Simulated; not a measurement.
# AlH− (doublet): correlated methods under varied settings at distance Al1–H2 = 3.141 Å, part 2 of 2

Gaussian basis; the settings change from run to run.

### 9 CCSDT(Q)/def2-SVPD

Input file in.yaml:

```yaml
crystal:
  periodic: [false, false, false]
  atoms:
    - {symbol: Al, position_ang: [0.000000, 0.000000, 0.000000]}
    - {symbol: H, position_ang: [0.000000, 0.000000, 3.141000]}
basis:
  gaussian: {orbitals: def2-SVPD}
total_charge: -1
magnetization: {spin_polarized: true, initial_magnetization: 1}
hamiltonian: {xc: {name: PBE0}}
correlation: {method: ccsdt_q, electrons: outside_noble_gas}
scf: {lower_state_search: full}
```

Run with:

```bash
$ dft run in.yaml --threads 1 --pin off --events-out ev --progress --plain --max-ram 2393MiB
```

The program printed:

```text
Functional definition: PBE0
  name "PBE0"
  cite "Adamo & Barone, J. Chem. Phys. 110, 6158 (1999) doi:10.1063/1.478522"
  cite "Perdew, Burke & Ernzerhof, Phys. Rev. Lett. 77, 3865 (1996) doi:10.1103/PhysRevLett.77.3865"
  parent pbe
  parameter a = 0.25
  parameter kappa = 0.804
  parameter beta = 0.06672455060314922
  exchange = (1 - a)*pbe_x(kappa = kappa, mu = beta*pi^2/3) + a*exact_x
  correlation = pbe_c(beta = beta)
465 factors; integrals over basis functions are off by at most 2.2e-7 eV
mean field evaluation 1: about -6603.3348 eV, gradient 8.4e0 eV
mean field evaluation 2: about -6603.3350 eV, gradient 8.4e0 eV
mean field evaluation 4: about -6604.6292 eV, gradient 1.3e0 eV
mean field evaluation 8: about -6604.6674 eV, gradient 9.2e-2 eV
mean field evaluation 16: about -6604.6712 eV, gradient 1.8e-4 eV
mean field evaluation 32: about -6603.4777 eV, gradient 5.1e0 eV
mean field evaluation 64: about -6593.3929 eV, gradient 1.1e1 eV
mean field evaluation 96: about -6601.0393 eV, gradient 6.1e0 eV
mean field evaluation 128: about -6603.7887 eV, gradient 1.1e-2 eV
mean field -6604.67118679 eV, -242.7171893076 hartree, gradient 6.3e-6 eV, S^2 0.795085; 11 other end points of the search recorded, 0 dependent functions left out
5 core orbitals not correlated: weight in the atoms' cores, before any rotation towards them, 1.000 or more for the frozen orbitals, at most 0.000 for the correlated occupied ones
reference -6592.98039077 eV, -242.2875604782 hartree; 3, 2 occupied and 24, 25 virtual orbitals, 465 factors
second order -1.74680009 eV of doubles, -0.11072154 eV of singles
cycle   1  -2.21592750 eV  change   -3.6e-1 eV  update   8.6e-2
cycle   2  -2.42452531 eV  change   -2.1e-1 eV  update   4.3e-2
cycle   3  -2.53895792 eV  change   -1.1e-1 eV  update   2.7e-2
cycle   4  -2.55377345 eV  change   -1.5e-2 eV  update   1.3e-2
cycle   5  -2.56168975 eV  change   -7.9e-3 eV  update   7.6e-3
cycle   6  -2.56363671 eV  change   -1.9e-3 eV  update   5.3e-3
cycle   7  -2.56351607 eV  change    1.2e-4 eV  update   3.3e-3
cycle   8  -2.56731569 eV  change   -3.8e-3 eV  update   2.1e-3
cycle   9  -2.56831184 eV  change   -1.0e-3 eV  update   1.2e-3
cycle  10  -2.56735002 eV  change    9.6e-4 eV  update   6.9e-4
cycle  11  -2.56751391 eV  change   -1.6e-4 eV  update   4.2e-4
cycle  12  -2.56777895 eV  change   -2.7e-4 eV  update   2.5e-4
cycle  13  -2.56791316 eV  change   -1.3e-4 eV  update   1.3e-4
cycle  14  -2.56787895 eV  change    3.4e-5 eV  update   7.9e-5
cycle  15  -2.56782719 eV  change    5.2e-5 eV  update   3.8e-5
cycle  16  -2.56783322 eV  change   -6.0e-6 eV  update   2.0e-5
cycle  17  -2.56785322 eV  change   -2.0e-5 eV  update   1.1e-5
cycle  18  -2.56786024 eV  change   -7.0e-6 eV  update   5.3e-6
cycle  19  -2.56785953 eV  change    7.1e-7 eV  update   3.1e-6
cycle  20  -2.56785555 eV  change    4.0e-6 eV  update   2.1e-6
cycle  21  -2.56785500 eV  change    5.5e-7 eV  update   1.2e-6
cycle  22  -2.56785522 eV  change   -2.2e-7 eV  update   8.1e-7
cycle  23  -2.56785499 eV  change    2.3e-7 eV  update   5.7e-7
cycle  24  -2.56785494 eV  change    5.6e-8 eV  update   3.6e-7
perturbative correction -0.00344792 eV, -0.0001267088 hartree
Total energy: -6595.55169363 eV, -242.3820541154 hartree
```

Wall time 4.2 s (1 thread of Arm Neoverse V2, shared host).

From the report: ⟨S²⟩ of the determinant 0.795 (pure doublet: 0.75); correlation -2.5713 eV; T1 0.022; largest double amplitude 0.12. The orbitals are Kohn-Sham ones, so correlation energy and T1 don't compare with those on Hartree-Fock orbitals.

### 10 CCSDT(Q)/6-31G*

Input file in.yaml:

```yaml
crystal:
  periodic: [false, false, false]
  atoms:
    - {symbol: Al, position_ang: [0.000000, 0.000000, 0.000000]}
    - {symbol: H, position_ang: [0.000000, 0.000000, 3.141000]}
basis:
  gaussian: {orbitals: "6-31G*"}
total_charge: -1
magnetization: {spin_polarized: true, initial_magnetization: 1}
hamiltonian: {xc: {name: PBE}}
correlation: {method: ccsdt_q, electrons: valence}
accuracy: high
```

The command is unchanged.

The program printed:

```text
Functional definition: PBE
  name "PBE"
  cite "Perdew, Burke & Ernzerhof, Phys. Rev. Lett. 77, 3865 (1996) doi:10.1103/PhysRevLett.77.3865"
  parent pbe
  parameter kappa = 0.804
  parameter beta = 0.06672455060314922
  exchange = pbe_x(kappa = kappa, mu = beta*pi^2/3)
  correlation = pbe_c(beta = beta)
322 factors; integrals over basis functions are off by at most 2.6e-9 eV
mean field evaluation 1: about -6604.1720 eV, gradient 9.5e0 eV
mean field evaluation 2: about -6604.1717 eV, gradient 9.4e0 eV
mean field evaluation 4: about -6605.3665 eV, gradient 4.6e0 eV
mean field evaluation 8: about -6605.7839 eV, gradient 1.7e-1 eV
mean field evaluation 16: about -6605.7867 eV, gradient 3.9e-4 eV
mean field evaluation 32: about -6603.4368 eV, gradient 4.9e0 eV
mean field evaluation 64: about -6603.6997 eV, gradient 9.7e-9 eV
mean field evaluation 96: about -6603.8921 eV, gradient 1.4e0 eV
mean field evaluation 128: about -6605.7847 eV, gradient 1.2e-1 eV
mean field evaluation 160: about -6604.3807 eV, gradient 7.1e-2 eV
mean field evaluation 192: about -6590.4330 eV, gradient 1.1e1 eV
mean field -6605.78669575 eV, -242.7581835057 hartree, gradient 2.1e-8 eV, S^2 0.793092; 16 other end points of the search recorded, 0 dependent functions left out
5 core orbitals not correlated: weight in the atoms' cores, before any rotation towards them, 1.000 or more for the frozen orbitals, at most 0.000 for the correlated occupied ones
reference -6594.36545259 eV, -242.3384605612 hartree; 3, 2 occupied and 13, 14 virtual orbitals, 322 factors
second order -1.46904858 eV of doubles, -0.19084676 eV of singles
cycle   1  -1.86244306 eV  change   -3.4e-1 eV  update   8.3e-2
cycle   2  -2.14423944 eV  change   -2.8e-1 eV  update   4.5e-2
cycle   3  -2.21632275 eV  change   -7.2e-2 eV  update   2.7e-2
cycle   4  -2.24068124 eV  change   -2.4e-2 eV  update   1.6e-2
cycle   5  -2.25406287 eV  change   -1.3e-2 eV  update   8.3e-3
cycle   6  -2.25273734 eV  change    1.3e-3 eV  update   5.8e-3
cycle   7  -2.26070489 eV  change   -8.0e-3 eV  update   4.4e-3
cycle   8  -2.26690194 eV  change   -6.2e-3 eV  update   2.8e-3
cycle   9  -2.26399646 eV  change    2.9e-3 eV  update   1.3e-3
cycle  10  -2.26591203 eV  change   -1.9e-3 eV  update   7.9e-4
cycle  11  -2.26591394 eV  change   -1.9e-6 eV  update   5.4e-4
cycle  12  -2.26619373 eV  change   -2.8e-4 eV  update   3.6e-4
cycle  13  -2.26605446 eV  change    1.4e-4 eV  update   1.6e-4
cycle  14  -2.26602102 eV  change    3.3e-5 eV  update   7.7e-5
cycle  15  -2.26607759 eV  change   -5.7e-5 eV  update   3.4e-5
cycle  16  -2.26607763 eV  change   -3.9e-8 eV  update   1.4e-5
cycle  17  -2.26607961 eV  change   -2.0e-6 eV  update   6.7e-6
cycle  18  -2.26607633 eV  change    3.3e-6 eV  update   2.7e-6
cycle  19  -2.26607723 eV  change   -8.9e-7 eV  update   1.1e-6
cycle  20  -2.26607736 eV  change   -1.3e-7 eV  update   6.0e-7
cycle  21  -2.26607707 eV  change    2.9e-7 eV  update   3.6e-7
cycle  22  -2.26607681 eV  change    2.7e-7 eV  update   2.1e-7
cycle  23  -2.26607659 eV  change    2.1e-7 eV  update   1.1e-7
cycle  24  -2.26607660 eV  change  -7.8e-10 eV  update   7.2e-8
cycle  25  -2.26607658 eV  change    1.8e-8 eV  update   5.0e-8
cycle  26  -2.26607658 eV  change   -1.9e-9 eV  update   3.0e-8
cycle  27  -2.26607662 eV  change   -4.4e-8 eV  update   3.0e-8
cycle  28  -2.26607663 eV  change   -2.9e-9 eV  update   1.9e-8
cycle  29  -2.26607664 eV  change   -1.2e-8 eV  update   1.1e-8
cycle  30  -2.26607664 eV  change   8.6e-11 eV  update   5.1e-9
cycle  31  -2.26607664 eV  change   5.2e-10 eV  update   2.3e-9
cycle  32  -2.26607664 eV  change   8.7e-10 eV  update   1.1e-9
cycle  33  -2.26607664 eV  change   3.7e-10 eV  update  5.4e-10
cycle  34  -2.26607664 eV  change   3.2e-11 eV  update  2.5e-10
perturbative correction -0.00184075 eV, -0.0000676462 hartree
WARN: these amplitudes may be one of several solutions (largest doubles amplitude 0.26, level shift 1.15 eV)
Total energy: -6596.63336997 eV, -242.4218049878 hartree
```

Wall time 6.5 s (1 thread of Arm Neoverse V2, shared host).

From the report: ⟨S²⟩ of the determinant 0.793 (pure doublet: 0.75); correlation -2.2679 eV; T1 0.018; largest double amplitude 0.26. The orbitals are Kohn-Sham ones, so correlation energy and T1 don't compare with those on Hartree-Fock orbitals. The report flags that the cluster equations may have other roots.

### 11 All runs side by side

Where basis and cores are those of an earlier FCI/aug-cc-pVDZ run (-6598.3116 eV), and the state is the same kind, the miss against it is given. † marks a result that the program doubts.

| level | correlated | functions | energy (eV) | from FCI (meV) | time |
| --- | --- | --- | --- | --- | --- |
| CISDT/STO-3G | valence | 10 | -6505.2570 |  | 0.06 s |
| NEVPT2(5,5)/aug-cc-pVDZ (beside a point charge) † | all | 36 | -6603.3943 |  | 0.72 s |
| HF/6-31G |  | 15 | -6594.5348 |  | 0.09 s |
| BCCD(T) on UHF/cc-pVTZ | outside noble gas | 48 | -6598.2680 |  | 1.9 s |
| CCSDT on UHF/aug-cc-pVDZ | outside noble gas | 36 | -6598.3066 | 5.1 | 3.4 s |
| CCSD(T) on UHF/def2-SVPD | outside noble gas | 32 | -6595.5448 |  | 1.1 s |
| CISD/def2-SVPD | valence | 32 | -6595.3681 |  | 0.69 s |
| CCSDT(Q)/def2-SVPD (on PBE0 orbitals) | outside noble gas | 32 | -6595.5517 |  | 4.2 s |
| CCSDT(Q)/6-31G* (on PBE orbitals) † | valence | 21 | -6596.6334 |  | 6.5 s |

### 12 Outcome

This closing draws on all 2 parts.

| quantity | value |
| --- | --- |
| runs | 9 |
| quickest | CISDT/STO-3G, 0.06 s |
| slowest | CCSDT(Q)/6-31G* (on PBE orbitals) †, 6.5 s |

In words: Total energies in different bases, with other cores or another treatment of relativity can't be set against each other. CCSDT(Q)/6-31G* (on PBE orbitals) † took 109 times as long as CISDT/STO-3G; the jobs differ in more than the method.
